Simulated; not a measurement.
For rock-salt SrTe, LDA (PAW) gives:

- equilibrium lattice constant a = 6.526 Å
- bulk modulus B0 = 39.3 GPa
- cohesive energy = 4.37 eV/atom
- band gap at the measured cell = 1.58 eV
- elastic constant C11 = 96.5 GPa
- elastic constant C44 = 15.5 GPa
- Voigt–Reuss–Hill shear modulus = 23.7 GPa
- enthalpy of formation = -1.786 eV/atom

Question: What does PBE0 (PAW) give for the same quantities?

Answer: 
- lattice constant a: 6.694 Å (increases by 2.6 %)
- bulk modulus: 34.5 GPa (falls by 12 %)
- cohesive energy: 3.84 eV/atom (drops by 0.53 eV/atom)
- band gap at the measured cell: 3.06 eV (rises by 1.48 eV)
- elastic constant C11: 80.5 GPa (shrinks by 17 %)
- elastic constant C44: 15.9 GPa (increases by 2.6 %)
- Voigt–Reuss–Hill shear modulus: 21.8 GPa (decreases by 8.0 %)
- formation enthalpy: -1.987 eV/atom (moves by -0.201 eV/atom)

For comparison: lattice constant a 6.659 Å (measured, temperature not stated, no zero-point or thermal correction, our sources range from 6.640 to 6.659; as tabulated in Roshan et al. (2021), arXiv:2110.13857); bulk modulus 39.5 GPa (measured, temperature not stated, no zero-point or thermal correction; as tabulated in Roshan et al. (2021), arXiv:2110.13857).

Changes are worked out from the printed values.

Unless a cell is named, each level is at its own relaxed cell (LDA 34.74, PBE0 37.50 Å³/atom).

Levels without +SOC leave out spin–orbit coupling, which shifts energies and cells of such heavy elements.

Spin–orbit coupling is included only where a level's name says +SOC; with heavier elements it mostly lowers gaps and can invert bands. Density-functional gaps are differences of (generalised) Kohn–Sham levels.

The program's density-functional and Hartree–Fock values are scalar-relativistic unless marked +SOC, with PAW data made under PBE.
